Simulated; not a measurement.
# MgNH (triplet): PBE, r2SCAN, B97M-V, PBE0 over a scan of the angle Mg2–N1–H3, 6-31G, part 2 of 3

Gaussian basis; 6-31G, all electrons in the functionals. The steps go on from the part before.

**16. B97M-V, 70.5°**

File in.yaml:

```yaml
crystal:
  periodic: [false, false, false]
  atoms:
    - {symbol: N, position_ang: [-0.971043, 0.000000, 0.656350]}
    - {symbol: Mg, position_ang: [0.565632, 0.000000, -0.429664]}
    - {symbol: H, position_ang: [-0.145418, 0.000000, 1.239844]}
basis:
  gaussian: {orbitals: 6-31G}
magnetization: {spin_polarized: true, initial_magnetization: 2}
hamiltonian: {xc: {name: B97M-V}}
```

Command:

```
> dft run in.yaml --threads 1 --pin off --events-out ev --progress --plain --max-ram 2393MiB
```

What it wrote (excerpt; [...] marks lines left out):

```text
Functional definition: B97M-V
  name "B97M-V"
  cite "Mardirossian & Head-Gordon, J. Chem. Phys. 142, 074111 (2015) doi:10.1063/1.4907719"
  cite "Becke, J. Chem. Phys. 107, 8554 (1997) doi:10.1063/1.475007"
  cite "Vydrov & Van Voorhis, J. Chem. Phys. 133, 244103 (2010) doi:10.1063/1.3521275"
  # Of w^i u^j: cxij and so on, Table III.
[...]
  gx(w, u) = cx00 + cx01*u + cx02*u^2 + (cx10 + cx11*u)*w
[...]
      + integral(e_c_pw_mod_opposite_spin*gos(b97_w_opposite, b97_u_opposite)) + vv10(b, c)
297 factors; integrals over basis functions are off by at most 2.3e-4 eV
[...]
mean field -6944.68415295 eV, -255.2124353450 hartree, gradient 1.6e-5 eV, S^2 2.004825; 1 other end points of the search recorded, 0 dependent functions left out
reference -6944.68421115 eV, -255.2124374838 hartree; 11, 9 occupied and 13, 15 virtual orbitals, 297 factors
Total energy: -6944.68421115 eV, -255.2124374838 hartree
```

It took 2.1 s on 1 thread of Intel Xeon at 2.60GHz, shared host.

From the report: ⟨S²⟩ of the determinant 2.005 (pure triplet: 2.00).

**17. B97M-V, 84.9°**

File in.yaml:

```yaml
crystal:
  periodic: [false, false, false]
  atoms:
    - {symbol: N, position_ang: [-0.877374, 0.000000, 0.767573]}
    - {symbol: Mg, position_ang: [0.511070, 0.000000, -0.502474]}
    - {symbol: H, position_ang: [-0.131391, 0.000000, 1.449944]}
basis:
  gaussian: {orbitals: 6-31G}
magnetization: {spin_polarized: true, initial_magnetization: 2}
hamiltonian: {xc: {name: B97M-V}}
```

Same command.

What it wrote (excerpt; [...] marks lines left out):

```text
Functional definition: B97M-V
  name "B97M-V"
  cite "Mardirossian & Head-Gordon, J. Chem. Phys. 142, 074111 (2015) doi:10.1063/1.4907719"
  cite "Becke, J. Chem. Phys. 107, 8554 (1997) doi:10.1063/1.475007"
  cite "Vydrov & Van Voorhis, J. Chem. Phys. 133, 244103 (2010) doi:10.1063/1.3521275"
  # Of w^i u^j: cxij and so on, Table III.
[...]
  gx(w, u) = cx00 + cx01*u + cx02*u^2 + (cx10 + cx11*u)*w
[...]
      + integral(e_c_pw_mod_opposite_spin*gos(b97_w_opposite, b97_u_opposite)) + vv10(b, c)
297 factors; integrals over basis functions are off by at most 2.5e-4 eV
[...]
mean field -6945.10653272 eV, -255.2279575151 hartree, gradient 3.2e-5 eV, S^2 2.004656; 1 other end points of the search recorded, 0 dependent functions left out
reference -6945.10659048 eV, -255.2279596378 hartree; 11, 9 occupied and 13, 15 virtual orbitals, 297 factors
Total energy: -6945.10659048 eV, -255.2279596378 hartree
```

Wall time 2.1 s (1 thread of Intel Xeon at 2.60GHz, shared host).

From the report: ⟨S²⟩ of the determinant 2.005 (pure triplet: 2.00).

**18. B97M-V, 107.3°**

File in.yaml:

```yaml
crystal:
  periodic: [false, false, false]
  atoms:
    - {symbol: N, position_ang: [-0.704780, 0.000000, 0.915942]}
    - {symbol: Mg, position_ang: [0.410534, 0.000000, -0.599600]}
    - {symbol: H, position_ang: [-0.105544, 0.000000, 1.730213]}
basis:
  gaussian: {orbitals: 6-31G}
magnetization: {spin_polarized: true, initial_magnetization: 2}
hamiltonian: {xc: {name: B97M-V}}
```

Same command.

What it wrote (excerpt; [...] marks lines left out):

```text
Functional definition: B97M-V
  name "B97M-V"
  cite "Mardirossian & Head-Gordon, J. Chem. Phys. 142, 074111 (2015) doi:10.1063/1.4907719"
  cite "Becke, J. Chem. Phys. 107, 8554 (1997) doi:10.1063/1.475007"
  cite "Vydrov & Van Voorhis, J. Chem. Phys. 133, 244103 (2010) doi:10.1063/1.3521275"
  # Of w^i u^j: cxij and so on, Table III.
[...]
  gx(w, u) = cx00 + cx01*u + cx02*u^2 + (cx10 + cx11*u)*w
[...]
      + integral(e_c_pw_mod_opposite_spin*gos(b97_w_opposite, b97_u_opposite)) + vv10(b, c)
297 factors; integrals over basis functions are off by at most 2.9e-4 eV
[...]
mean field -6945.46077807 eV, -255.2409757915 hartree, gradient 3.9e-5 eV, S^2 2.004954; 5 other end points of the search recorded, 0 dependent functions left out
reference -6945.46083138 eV, -255.2409777507 hartree; 11, 9 occupied and 13, 15 virtual orbitals, 297 factors
Total energy: -6945.46083138 eV, -255.2409777507 hartree
```

It took 4.5 s on 1 thread of Intel Xeon at 2.60GHz, shared host.

From the report: ⟨S²⟩ of the determinant 2.005 (pure triplet: 2.00).

**19. B97M-V, 124.9°**

File in.yaml:

```yaml
crystal:
  periodic: [false, false, false]
  atoms:
    - {symbol: N, position_ang: [-0.549971, 0.000000, 1.008282]}
    - {symbol: Mg, position_ang: [0.320358, 0.000000, -0.660048]}
    - {symbol: H, position_ang: [-0.082361, 0.000000, 1.904642]}
basis:
  gaussian: {orbitals: 6-31G}
magnetization: {spin_polarized: true, initial_magnetization: 2}
hamiltonian: {xc: {name: B97M-V}}
```

Same command.

What it wrote (excerpt; [...] marks lines left out):

```text
Functional definition: B97M-V
  name "B97M-V"
  cite "Mardirossian & Head-Gordon, J. Chem. Phys. 142, 074111 (2015) doi:10.1063/1.4907719"
  cite "Becke, J. Chem. Phys. 107, 8554 (1997) doi:10.1063/1.475007"
  cite "Vydrov & Van Voorhis, J. Chem. Phys. 133, 244103 (2010) doi:10.1063/1.3521275"
  # Of w^i u^j: cxij and so on, Table III.
[...]
  gx(w, u) = cx00 + cx01*u + cx02*u^2 + (cx10 + cx11*u)*w
[...]
      + integral(e_c_pw_mod_opposite_spin*gos(b97_w_opposite, b97_u_opposite)) + vv10(b, c)
297 factors; integrals over basis functions are off by at most 3.0e-4 eV
[...]
mean field -6945.59779495 eV, -255.2460110693 hartree, gradient 1.4e-5 eV, S^2 2.005164; 5 other end points of the search recorded, 0 dependent functions left out
reference -6945.59784597 eV, -255.2460129441 hartree; 11, 9 occupied and 13, 15 virtual orbitals, 297 factors
Total energy: -6945.59784597 eV, -255.2460129441 hartree
```

Wall time 4.6 s (1 thread of Intel Xeon at 2.60GHz, shared host).

From the report: ⟨S²⟩ of the determinant 2.005 (pure triplet: 2.00).

**20. B97M-V, 141.7°**

File in.yaml:

```yaml
crystal:
  periodic: [false, false, false]
  atoms:
    - {symbol: N, position_ang: [-0.316309, 0.000000, 0.274173]}
    - {symbol: Mg, position_ang: [0.300968, 0.000000, -1.503400]}
    - {symbol: H, position_ang: [0.015341, 0.000000, 1.229227]}
basis:
  gaussian: {orbitals: 6-31G}
magnetization: {spin_polarized: true, initial_magnetization: 2}
hamiltonian: {xc: {name: B97M-V}}
```

The command is unchanged.

What it wrote (excerpt; [...] marks lines left out):

```text
Functional definition: B97M-V
  name "B97M-V"
  cite "Mardirossian & Head-Gordon, J. Chem. Phys. 142, 074111 (2015) doi:10.1063/1.4907719"
  cite "Becke, J. Chem. Phys. 107, 8554 (1997) doi:10.1063/1.475007"
  cite "Vydrov & Van Voorhis, J. Chem. Phys. 133, 244103 (2010) doi:10.1063/1.3521275"
  # Of w^i u^j: cxij and so on, Table III.
[...]
  gx(w, u) = cx00 + cx01*u + cx02*u^2 + (cx10 + cx11*u)*w
[...]
      + integral(e_c_pw_mod_opposite_spin*gos(b97_w_opposite, b97_u_opposite)) + vv10(b, c)
296 factors; integrals over basis functions are off by at most 3.1e-4 eV
[...]
mean field -6945.64924405 eV, -255.2479017885 hartree, gradient 8.5e-6 eV, S^2 2.004968; 5 other end points of the search recorded, 0 dependent functions left out
reference -6945.64929428 eV, -255.2479036348 hartree; 11, 9 occupied and 13, 15 virtual orbitals, 296 factors
Total energy: -6945.64929428 eV, -255.2479036348 hartree
```

Run time: 4.9 s. Hardware: 1 thread of Intel Xeon at 2.60GHz, shared host.

From the report: ⟨S²⟩ of the determinant 2.005 (pure triplet: 2.00).

**21. B97M-V, 156.8°**

File in.yaml:

```yaml
crystal:
  periodic: [false, false, false]
  atoms:
    - {symbol: N, position_ang: [-0.193886, 0.000000, 0.284305]}
    - {symbol: Mg, position_ang: [0.184482, 0.000000, -1.558961]}
    - {symbol: H, position_ang: [0.009404, 0.000000, 1.274656]}
basis:
  gaussian: {orbitals: 6-31G}
magnetization: {spin_polarized: true, initial_magnetization: 2}
hamiltonian: {xc: {name: B97M-V}}
```

Launched as before.

What it wrote (excerpt; [...] marks lines left out):

```text
Functional definition: B97M-V
  name "B97M-V"
  cite "Mardirossian & Head-Gordon, J. Chem. Phys. 142, 074111 (2015) doi:10.1063/1.4907719"
  cite "Becke, J. Chem. Phys. 107, 8554 (1997) doi:10.1063/1.475007"
  cite "Vydrov & Van Voorhis, J. Chem. Phys. 133, 244103 (2010) doi:10.1063/1.3521275"
  # Of w^i u^j: cxij and so on, Table III.
[...]
  gx(w, u) = cx00 + cx01*u + cx02*u^2 + (cx10 + cx11*u)*w
[...]
      + integral(e_c_pw_mod_opposite_spin*gos(b97_w_opposite, b97_u_opposite)) + vv10(b, c)
296 factors; integrals over basis functions are off by at most 3.0e-4 eV
[...]
mean field -6945.65315516 eV, -255.2480455192 hartree, gradient 7.1e-6 eV, S^2 2.004554; 5 other end points of the search recorded, 0 dependent functions left out
reference -6945.65320554 eV, -255.2480473709 hartree; 11, 9 occupied and 13, 15 virtual orbitals, 296 factors
Total energy: -6945.65320554 eV, -255.2480473709 hartree
```

Wall time 6.5 s (1 thread of Intel Xeon at 2.60GHz, shared host).

From the report: ⟨S²⟩ of the determinant 2.005 (pure triplet: 2.00).

**22. B97M-V, 180.0°**

File in.yaml:

```yaml
crystal:
  periodic: [false, false, false]
  atoms:
    - {symbol: N, position_ang: [0.000000, 0.000000, 0.290233]}
    - {symbol: Mg, position_ang: [0.000000, 0.000000, -1.591467]}
    - {symbol: H, position_ang: [0.000000, 0.000000, 1.301233]}
basis:
  gaussian: {orbitals: 6-31G}
magnetization: {spin_polarized: true, initial_magnetization: 2}
hamiltonian: {xc: {name: B97M-V}}
```

The command is unchanged.

What it wrote (excerpt; [...] marks lines left out):

```text
Functional definition: B97M-V
  name "B97M-V"
  cite "Mardirossian & Head-Gordon, J. Chem. Phys. 142, 074111 (2015) doi:10.1063/1.4907719"
  cite "Becke, J. Chem. Phys. 107, 8554 (1997) doi:10.1063/1.475007"
  cite "Vydrov & Van Voorhis, J. Chem. Phys. 133, 244103 (2010) doi:10.1063/1.3521275"
  # Of w^i u^j: cxij and so on, Table III.
[...]
  gx(w, u) = cx00 + cx01*u + cx02*u^2 + (cx10 + cx11*u)*w
[...]
      + integral(e_c_pw_mod_opposite_spin*gos(b97_w_opposite, b97_u_opposite)) + vv10(b, c)
296 factors; integrals over basis functions are off by at most 2.7e-4 eV
[...]
mean field -6945.64092373 eV, -255.2475960226 hartree, gradient 6.8e-5 eV, S^2 2.003814; 4 other end points of the search recorded, 0 dependent functions left out
reference -6945.64097427 eV, -255.2475978800 hartree; 11, 9 occupied and 13, 15 virtual orbitals, 296 factors
Total energy: -6945.64097427 eV, -255.2475978800 hartree
```

Wall time 5.5 s (1 thread of Intel Xeon at 2.60GHz, shared host).

From the report: ⟨S²⟩ of the determinant 2.004 (pure triplet: 2.00).

**23. PBE0, 70.5°**

File in.yaml:

```yaml
crystal:
  periodic: [false, false, false]
  atoms:
    - {symbol: N, position_ang: [-0.971043, 0.000000, 0.656350]}
    - {symbol: Mg, position_ang: [0.565632, 0.000000, -0.429664]}
    - {symbol: H, position_ang: [-0.145418, 0.000000, 1.239844]}
basis:
  gaussian: {orbitals: 6-31G}
magnetization: {spin_polarized: true, initial_magnetization: 2}
hamiltonian: {xc: {name: PBE0}}
output: {forces: true, orbitals: {seedname: orbitals}}
```

Launched as before.

What it wrote:

```text
Functional definition: PBE0
  name "PBE0"
  cite "Adamo & Barone, J. Chem. Phys. 110, 6158 (1999) doi:10.1063/1.478522"
  cite "Perdew, Burke & Ernzerhof, Phys. Rev. Lett. 77, 3865 (1996) doi:10.1103/PhysRevLett.77.3865"
  parent pbe
  parameter a = 0.25
  parameter kappa = 0.804
  parameter beta = 0.06672455060314922
  exchange = (1 - a)*pbe_x(kappa = kappa, mu = beta*pi^2/3) + a*exact_x
  correlation = pbe_c(beta = beta)
297 factors; integrals over basis functions are off by at most 2.3e-4 eV
mean field evaluation 1: about -6936.9672 eV, gradient 2.8e1 eV
mean field evaluation 2: about -6910.1808 eV, gradient 6.8e1 eV
mean field evaluation 4: about -6941.4456 eV, gradient 1.3e0 eV
mean field evaluation 8: about -6941.4653 eV, gradient 1.2e-2 eV
mean field evaluation 16: about -6941.3834 eV, gradient 1.2e0 eV
mean field -6941.46528350 eV, -255.0941440743 hartree, gradient 1.9e-5 eV, S^2 2.006415; 1 other end points of the search recorded, 0 dependent functions left out
the calculation of the forces begins
reference -6941.46531407 eV, -255.0941451978 hartree; 11, 9 occupied and 13, 15 virtual orbitals, 297 factors
Total energy: -6941.46531407 eV, -255.0941451978 hartree
Atom 0 at    -0.971043     0.000000     0.656350 Å, force    -3.000354     0.000000    -0.165689 eV/Å
Atom 1 at     0.565632     0.000000    -0.429664 Å, force     2.296979    -0.000000    -3.123459 eV/Å
Atom 2 at    -0.145418     0.000000     1.239844 Å, force     0.703375    -0.000000     3.289148 eV/Å
Dipole moment:     0.521452     0.000000    -0.194314 e Å
```

Run time: 0.75 s. Hardware: 1 thread of Intel Xeon at 2.60GHz, shared host.

From the report: ⟨S²⟩ of the determinant 2.006 (pure triplet: 2.00).

**24. PBE0, 84.9°**

File in.yaml:

```yaml
crystal:
  periodic: [false, false, false]
  atoms:
    - {symbol: N, position_ang: [-0.877374, 0.000000, 0.767573]}
    - {symbol: Mg, position_ang: [0.511070, 0.000000, -0.502474]}
    - {symbol: H, position_ang: [-0.131391, 0.000000, 1.449944]}
basis:
  gaussian: {orbitals: 6-31G}
magnetization: {spin_polarized: true, initial_magnetization: 2}
hamiltonian: {xc: {name: PBE0}}
output: {forces: true, orbitals: {seedname: orbitals}}
```

The command is unchanged.

What it wrote:

```text
Functional definition: PBE0
  name "PBE0"
  cite "Adamo & Barone, J. Chem. Phys. 110, 6158 (1999) doi:10.1063/1.478522"
  cite "Perdew, Burke & Ernzerhof, Phys. Rev. Lett. 77, 3865 (1996) doi:10.1103/PhysRevLett.77.3865"
  parent pbe
  parameter a = 0.25
  parameter kappa = 0.804
  parameter beta = 0.06672455060314922
  exchange = (1 - a)*pbe_x(kappa = kappa, mu = beta*pi^2/3) + a*exact_x
  correlation = pbe_c(beta = beta)
297 factors; integrals over basis functions are off by at most 2.5e-4 eV
mean field evaluation 1: about -6937.5408 eV, gradient 2.8e1 eV
mean field evaluation 2: about -6906.7528 eV, gradient 7.0e1 eV
mean field evaluation 4: about -6941.8894 eV, gradient 1.5e0 eV
mean field evaluation 8: about -6941.9114 eV, gradient 1.4e-2 eV
mean field evaluation 16: about -6941.8311 eV, gradient 1.2e0 eV
mean field -6941.91140169 eV, -255.1105386157 hartree, gradient 2.7e-5 eV, S^2 2.006594; 1 other end points of the search recorded, 0 dependent functions left out
the calculation of the forces begins
reference -6941.91143240 eV, -255.1105397442 hartree; 11, 9 occupied and 13, 15 virtual orbitals, 297 factors
Total energy: -6941.91143240 eV, -255.1105397442 hartree
Atom 0 at    -0.877374     0.000000     0.767573 Å, force    -2.401912     0.000000     0.163650 eV/Å
Atom 1 at     0.511070     0.000000    -0.502474 Å, force     1.750659    -0.000000    -2.579058 eV/Å
Atom 2 at    -0.131391     0.000000     1.449944 Å, force     0.651253    -0.000000     2.415408 eV/Å
Dipole moment:     0.472274    -0.000000    -0.166375 e Å
```

It took 0.75 s on 1 thread of Intel Xeon at 2.60GHz, shared host.

From the report: ⟨S²⟩ of the determinant 2.007 (pure triplet: 2.00).

**25. PBE0, 107.3°**

File in.yaml:

```yaml
crystal:
  periodic: [false, false, false]
  atoms:
    - {symbol: N, position_ang: [-0.704780, 0.000000, 0.915942]}
    - {symbol: Mg, position_ang: [0.410534, 0.000000, -0.599600]}
    - {symbol: H, position_ang: [-0.105544, 0.000000, 1.730213]}
basis:
  gaussian: {orbitals: 6-31G}
magnetization: {spin_polarized: true, initial_magnetization: 2}
hamiltonian: {xc: {name: PBE0}}
output: {orbitals: {seedname: orbitals}}
```

Same command.

What it wrote (excerpt; [...] marks lines left out):

```text
Functional definition: PBE0
  name "PBE0"
  cite "Adamo & Barone, J. Chem. Phys. 110, 6158 (1999) doi:10.1063/1.478522"
  cite "Perdew, Burke & Ernzerhof, Phys. Rev. Lett. 77, 3865 (1996) doi:10.1103/PhysRevLett.77.3865"
  parent pbe
[...]
297 factors; integrals over basis functions are off by at most 2.9e-4 eV
[...]
mean field -6942.28973233 eV, -255.1244420100 hartree, gradient 1.7e-5 eV, S^2 2.007131; 1 other end points of the search recorded, 0 dependent functions left out
reference -6942.28976022 eV, -255.1244430349 hartree; 11, 9 occupied and 13, 15 virtual orbitals, 297 factors
Total energy: -6942.28976022 eV, -255.1244430349 hartree
```

It took 0.72 s on 1 thread of Intel Xeon at 2.60GHz, shared host.

From the report: ⟨S²⟩ of the determinant 2.007 (pure triplet: 2.00).

**26. PBE0, 124.9°**

File in.yaml:

```yaml
crystal:
  periodic: [false, false, false]
  atoms:
    - {symbol: N, position_ang: [-0.549971, 0.000000, 1.008282]}
    - {symbol: Mg, position_ang: [0.320358, 0.000000, -0.660048]}
    - {symbol: H, position_ang: [-0.082361, 0.000000, 1.904642]}
basis:
  gaussian: {orbitals: 6-31G}
magnetization: {spin_polarized: true, initial_magnetization: 2}
hamiltonian: {xc: {name: PBE0}}
output: {orbitals: {seedname: orbitals}}
```

The command is unchanged.

What it wrote (excerpt; [...] marks lines left out):

```text
Functional definition: PBE0
  name "PBE0"
  cite "Adamo & Barone, J. Chem. Phys. 110, 6158 (1999) doi:10.1063/1.478522"
  cite "Perdew, Burke & Ernzerhof, Phys. Rev. Lett. 77, 3865 (1996) doi:10.1103/PhysRevLett.77.3865"
  parent pbe
[...]
297 factors; integrals over basis functions are off by at most 3.0e-4 eV
[...]
mean field -6942.44165355 eV, -255.1300250120 hartree, gradient 4.4e-6 eV, S^2 2.006597; 1 other end points of the search recorded, 0 dependent functions left out
reference -6942.44168040 eV, -255.1300259989 hartree; 11, 9 occupied and 13, 15 virtual orbitals, 297 factors
Total energy: -6942.44168040 eV, -255.1300259989 hartree
```

Run time: 0.9 s. Hardware: 1 thread of Intel Xeon at 2.60GHz, shared host.

From the report: ⟨S²⟩ of the determinant 2.007 (pure triplet: 2.00).

**27. PBE0, 141.7°**

File in.yaml:

```yaml
crystal:
  periodic: [false, false, false]
  atoms:
    - {symbol: N, position_ang: [-0.316309, 0.000000, 0.274173]}
    - {symbol: Mg, position_ang: [0.300968, 0.000000, -1.503400]}
    - {symbol: H, position_ang: [0.015341, 0.000000, 1.229227]}
basis:
  gaussian: {orbitals: 6-31G}
magnetization: {spin_polarized: true, initial_magnetization: 2}
hamiltonian: {xc: {name: PBE0}}
output: {forces: true, orbitals: {seedname: orbitals}}
```

The command is unchanged.

What it wrote:

```text
Functional definition: PBE0
  name "PBE0"
  cite "Adamo & Barone, J. Chem. Phys. 110, 6158 (1999) doi:10.1063/1.478522"
  cite "Perdew, Burke & Ernzerhof, Phys. Rev. Lett. 77, 3865 (1996) doi:10.1103/PhysRevLett.77.3865"
  parent pbe
  parameter a = 0.25
  parameter kappa = 0.804
  parameter beta = 0.06672455060314922
  exchange = (1 - a)*pbe_x(kappa = kappa, mu = beta*pi^2/3) + a*exact_x
  correlation = pbe_c(beta = beta)
296 factors; integrals over basis functions are off by at most 3.1e-4 eV
mean field evaluation 1: about -6938.3022 eV, gradient 2.8e1 eV
mean field evaluation 2: about -6907.8269 eV, gradient 6.6e1 eV
mean field evaluation 4: about -6942.4856 eV, gradient 9.0e-1 eV
mean field evaluation 8: about -6942.5104 eV, gradient 3.0e-2 eV
mean field evaluation 16: about -6942.5104 eV, gradient 3.1e-5 eV
mean field -6942.51042029 eV, -255.1325521432 hartree, gradient 1.9e-6 eV, S^2 2.004888; 1 other end points of the search recorded, 0 dependent functions left out
the calculation of the forces begins
reference -6942.51044715 eV, -255.1325531302 hartree; 11, 9 occupied and 13, 15 virtual orbitals, 296 factors
Total energy: -6942.51044715 eV, -255.1325531302 hartree
Atom 0 at    -0.316309     0.000000     0.274173 Å, force    -0.292684     0.000000     0.314977 eV/Å
Atom 1 at     0.300968     0.000000    -1.503400 Å, force     0.235192    -0.000000    -0.905732 eV/Å
Atom 2 at     0.015341     0.000000     1.229227 Å, force     0.057492    -0.000000     0.590755 eV/Å
Dipole moment:     0.259719     0.000000    -0.101772 e Å
```

Run time: 1.2 s. Hardware: 1 thread of Intel Xeon at 2.60GHz, shared host.

From the report: ⟨S²⟩ of the determinant 2.005 (pure triplet: 2.00).

(Part 2 of 3 ends here.)
